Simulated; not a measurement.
**CH₄MgO: reading failed and doubtful runs**

4 inputs were typed for CH₄MgO. Each is run as it stands; the log then has to tell whether the result can be used.

Method: the settings change from run to run; program: unnamed code, Gaussian basis.

## (1) The geometry

The geometry comes from an earlier relaxation with PBE0-D4 in a triple-zeta def2 set; it is a stationary point, not always the lowest conformer.

SMILES `[CH3][Mg][OH]`, 7 atoms, charge 0, spin multiplicity 1.

Atoms are counted from 1 here; the program's logs count them from 0.

Bond lengths: C1–Mg2 2.073 Å, C1–H4 1.094 Å, C1–H5 1.094 Å, C1–H6 1.094 Å, Mg2–O3 1.764 Å, O3–H7 0.946 Å. Angles: Mg2–C1–H4 111.6°, Mg2–C1–H5 111.6°, Mg2–C1–H6 111.6°, H4–C1–H5 107.3°, H4–C1–H6 107.3°, H5–C1–H6 107.3°, C1–Mg2–O3 179.9°, Mg2–O3–H7 179.3°.

## (2) Input 1

Contents of in.yaml:

```yaml
crystal:
  periodic: [false, false, false]
  atoms:
    - {symbol: C, position_ang: [-1.108909, 0.683633, -0.332942]}
    - {symbol: Mg, position_ang: [0.601306, -0.377118, 0.165441]}
    - {symbol: O, position_ang: [2.057084, -1.279543, 0.586870]}
    - {symbol: H, position_ang: [-1.916457, 0.018295, -0.652860]}
    - {symbol: H, position_ang: [-0.923011, 1.385667, -1.151308]}
    - {symbol: H, position_ang: [-1.483645, 1.264927, 0.514904]}
    - {symbol: H, position_ang: [2.834833, -1.763860, 0.824195]}
basis:
  gaussian: {orbitals: 6-31G, fitting: {mean_field: cc-pVTZ-jkfit}, final_grid: {core_spheres: 5, valence_spheres: 4, degree: 11}, nuclear_model: gaussian}
total_charge: -1
magnetization: {spin_polarized: true, initial_magnetization: 1}
hamiltonian: {xc: {name: PBEsol}, dispersion: d4}
```

On the command line:

```console
> dft run in.yaml --threads 4 --pin off --events-out ev --progress --plain --max-ram 10444MiB
```

Output:

```text
Functional definition: PBEsol
  name "PBEsol"
  cite "Perdew et al., Phys. Rev. Lett. 100, 136406 (2008) doi:10.1103/PhysRevLett.100.136406"
  cite "Perdew, Burke & Ernzerhof, Phys. Rev. Lett. 77, 3865 (1996) doi:10.1103/PhysRevLett.77.3865"
  parent pbesol
  exchange = pbesol_x
  correlation = pbesol_c
Error: <dir> the basis set cc-pVTZ-JKFIT has no functions for Mg
```

Wall time 0.05 s (4 threads of Arm Neoverse V2, shared host).

What is wrong: Refused before any calculation. The fitting set named has no entry for an element of this molecule. Cure: leave the fitting key out, or name a set that covers all elements and suits the basis. The input also asks for charge -1 and multiplicity 2, not those of the species named; set them back first.

## (3) Input 2

Contents of in.yaml:

```yaml
crystal:
  periodic: [false, false, false]
  atoms:
    - {symbol: C, position_ang: [-1.108909, 0.683633, -0.332942]}
    - {symbol: Mg, position_ang: [0.601306, -0.377118, 0.165441]}
    - {symbol: O, position_ang: [2.057084, -1.279543, 0.586870]}
    - {symbol: H, position_ang: [-1.916457, 0.018295, -0.652860]}
    - {symbol: H, position_ang: [-0.923011, 1.385667, -1.151308]}
    - {symbol: H, position_ang: [-1.483645, 1.264927, 0.514904]}
    - {symbol: H, position_ang: [2.834833, -1.763860, 0.824195]}
basis:
  gaussian: {orbitals: def2-TZVP}
magnetization: {spin_polarized: true, initial_magnetization: 8}
hamiltonian: {xc: {name: r2SCAN50}, dispersion: d4}
accuracy: high
scf: {lower_state_search: full}
```

Launched as before.

Output:

```text
Functional definition: r2SCAN50
  name "r2SCAN50"
  cite "Bursch, Neugebauer, Ehlert & Grimme, J. Chem. Phys. 156, 134105 (2022) doi:10.1063/5.0086040"
  cite "Furness, Kaplan, Ning, Perdew & Sun, J. Phys. Chem. Lett. 11, 8208 (2020) doi:10.1021/acs.jpclett.0c02405"
  cite "Furness, Kaplan, Ning, Perdew & Sun, J. Phys. Chem. Lett. 11, 9248 (2020) doi:10.1021/acs.jpclett.0c03077"
  parent r2scan
  parameter a = 0.5
  parameter k0 = 0.174
  parameter k1 = 0.065
  parameter a1 = 4.9479
  exchange = (1 - a)*r2scan_x(k0 = k0, k1 = k1, a1 = a1) + a*exact_x
  correlation = r2scan_c
2075 factors; integrals over basis functions are off by at most 1.8e-8 eV
mean field evaluation 1: about -8559.0906 eV, gradient 1.9e1 eV
mean field evaluation 2: about -8559.2015 eV, gradient 1.9e1 eV
mean field evaluation 4: about -8562.2324 eV, gradient 2.2e0 eV
mean field evaluation 8: about -8562.3425 eV, gradient 3.9e-1 eV
mean field evaluation 16: about -8562.3499 eV, gradient 4.1e-2 eV
mean field evaluation 32: about -8562.3527 eV, gradient 2.9e-7 eV
mean field evaluation 64: about -8562.3415 eV, gradient 2.8e-1 eV
mean field evaluation 96: about -8552.4602 eV, gradient 2.3e1 eV
mean field evaluation 128: about -8521.8290 eV, gradient 5.6e1 eV
mean field evaluation 160: about -8556.0784 eV, gradient 2.5e1 eV
mean field evaluation 192: about -8562.3059 eV, gradient 8.9e-1 eV
mean field evaluation 224: about -8562.3343 eV, gradient 4.0e-1 eV
mean field -8562.35278654 eV, -314.6606611340 hartree, gradient 5.2e-8 eV, S^2 20.011112; 17 other end points of the search recorded, 0 dependent functions left out
reference -8562.35278904 eV, -314.6606612260 hartree; 19, 11 occupied and 99, 107 virtual orbitals, 2075 factors
Total energy: -8562.37568846 eV, -314.6615027642 hartree
```

Run time: 61 s. Hardware: 4 threads of Arm Neoverse V2, shared host; peak memory 0.72 GiB.

Diagnosis: The run converged, but a converged run isn't a right one. The spin is set far too high for this molecule. It asks for 8 unpaired electrons; the ground state has 0. Its energy belongs to an excited spin state, not the ground state. To mend it, set initial_magnetization back to that of the ground state.

## (4) Input 3

Contents of in.yaml:

```yaml
crystal:
  periodic: [false, false, false]
  atoms:
    - {symbol: C, position_ang: [-1.108909, 0.683633, -0.332942]}
    - {symbol: Mg, position_ang: [0.601306, -0.377118, 0.165441]}
    - {symbol: O, position_ang: [2.057084, -1.279543, 0.586870]}
    - {symbol: H, position_ang: [-1.916457, 0.018295, -0.652860]}
    - {symbol: H, position_ang: [-0.923011, 1.385667, -1.151308]}
    - {symbol: H, position_ang: [-1.483645, 1.264927, 0.514904]}
    - {symbol: H, position_ang: [2.834833, -1.763860, 0.824195]}
basis:
  gaussian: {orbitals: def2-SVP, final_grid: {core_spheres: 1, valence_spheres: 1, degree: 1}}
total_charge: 1
magnetization: {spin_polarized: true, initial_magnetization: 1}
hamiltonian: {xc: {name: PBE}}
output: {forces: true}
```

Same command.

Output:

```text
Functional definition: PBE
  name "PBE"
  cite "Perdew, Burke & Ernzerhof, Phys. Rev. Lett. 77, 3865 (1996) doi:10.1103/PhysRevLett.77.3865"
  parent pbe
  parameter kappa = 0.804
  parameter beta = 0.06672455060314922
  exchange = pbe_x(kappa = kappa, mu = beta*pi^2/3)
  correlation = pbe_c(beta = beta)
712 factors; their error is unknown
mean field evaluation 1: about -8550.0130 eV, gradient 7.6e1 eV
mean field evaluation 2: about -8368.2447 eV, gradient 1.4e2 eV
mean field evaluation 4: about -8564.0610 eV, gradient 4.0e1 eV
mean field evaluation 8: about -8572.0598 eV, gradient 1.5e1 eV
mean field evaluation 16: about -8577.7921 eV, gradient 1.8e1 eV
mean field evaluation 32: about -8580.5035 eV, gradient 5.8e0 eV
a density is far from that of the atoms, so the factors are made again for it
678 factors; integrals over basis functions are off by at most 1.9e-4 eV
mean field evaluation 64: about -8515.9395 eV, gradient 8.6e1 eV
mean field evaluation 96: about -8580.2531 eV, gradient 4.4e0 eV
mean field -8581.19471232 eV, -315.3530891351 hartree, gradient 1.6e-5 eV, S^2 0.767845; 4 other end points of the search recorded, 0 dependent functions left out
the calculation of the forces begins
reference -8581.19486853 eV, -315.3530948757 hartree; 15, 14 occupied and 51, 52 virtual orbitals, 678 factors
Total energy: -8581.19486853 eV, -315.3530948757 hartree
Atom 0 at    -1.108909     0.683633    -0.332942 Å, force  -105.255752    66.656461   -30.502608 eV/Å
Atom 1 at     0.601306    -0.377118     0.165441 Å, force    92.120625   -58.086162    26.665774 eV/Å
Atom 2 at     2.057084    -1.279543     0.586870 Å, force    28.013143   -17.606471     8.524470 eV/Å
Atom 3 at    -1.916457     0.018295    -0.652860 Å, force    -0.106564    -0.671492    -0.101176 eV/Å
Atom 4 at    -0.923011     1.385667    -1.151308 Å, force    -0.420537     1.513713    -4.001016 eV/Å
Atom 5 at    -1.483645     1.264927     0.514904 Å, force    -2.816406     1.018724     3.079827 eV/Å
Atom 6 at     2.834833    -1.763860     0.824195 Å, force   -11.534508     7.175226    -3.665271 eV/Å
Dipole moment:     0.153780     0.024708     0.057528 e Å
```

It took 1.8 s on 4 threads of Arm Neoverse V2, shared host.

Diagnosis: The run converged, but a converged run isn't a right one. The integration grid is far too coarse. It also asks for charge 1 and multiplicity 2, another species or state than the molecule above. Its energy carries the error of the grid. To mend it, drop final_grid and take the default grid, and set charge and spin to those of the species named.

## (5) Input 4

Contents of in.yaml:

```yaml
crystal:
  periodic: [false, false, false]
  atoms:
    - {symbol: C, position_ang: [-1.108909, 0.683633, -0.332942]}
    - {symbol: Mg, position_ang: [0.601306, -0.377118, 0.165441]}
    - {symbol: O, position_ang: [2.057084, -1.279543, 0.586870]}
    - {symbol: H, position_ang: [-1.916457, 0.018295, -0.652860]}
    - {symbol: H, position_ang: [-0.923011, 1.385667, -1.151308]}
    - {symbol: h, position_ang: [-1.483645, 1.264927, 0.514904]}
    - {symbol: H, position_ang: [2.834833, -1.763860, 0.824195]}
basis:
  gaussian: {orbitals: cc-pVTZ-DK, nuclear_model: gaussian, point_charges: [{charge: 2.00, position_ang: [7.017, -0.658, 0.950]}]}
total_charge: 1
magnetization: {spin_polarized: true, initial_magnetization: 1}
hamiltonian: {xc: {name: BHLYP}}
output: {forces: true}
```

Launched as before.

Output:

```text
Error: YAML parse error: error: line 9 column 16: `h` is not an element symbol (H … Og, case-exact)
  --> <input>:9:16
   |
 7 |     - {symbol: H, position_ang: [-1.916457, 0.018295, -0.652860]}
 8 |     - {symbol: H, position_ang: [-0.923011, 1.385667, -1.151308]}
 9 |     - {symbol: h, position_ang: [-1.483645, 1.264927, 0.514904]}
   |                ^ `h` is not an element symbol (H … Og, case-exact)
10 |     - {symbol: H, position_ang: [2.834833, -1.763860, 0.824195]}
11 | basis:
   |
```

It took 0.05 s on 4 threads of Arm Neoverse V2, shared host.

What is wrong: The program refused the input. An element symbol is wrong. It also asks for charge 1 and multiplicity 2, another species or state than the molecule above. Cure: correct the symbol, and remove the point charge, and set charge and spin to those of the species named.

## (6) How the tries ended

| input | level | ended | cause | time |
| --- | --- | --- | --- | --- |
| 1 | PBEsol/6-31G | refused | the fitting set named has no entry for an element of this molecule | 0.05 s |
| 2 | r2SCAN50/def2-TZVP | converged | the spin is set far too high for this molecule | 61 s |
| 3 | PBE/def2-SVP | converged | the integration grid is far too coarse | 1.8 s |
| 4 | BHLYP/cc-pVTZ-DK | refused | an element symbol is wrong | 0.05 s |

2 refused, 2 converged. A refusal costs next to no computing time. The dangerous case is the input that converges on a wrong geometry, charge, spin, basis or grid: often only a look at the input shows it.
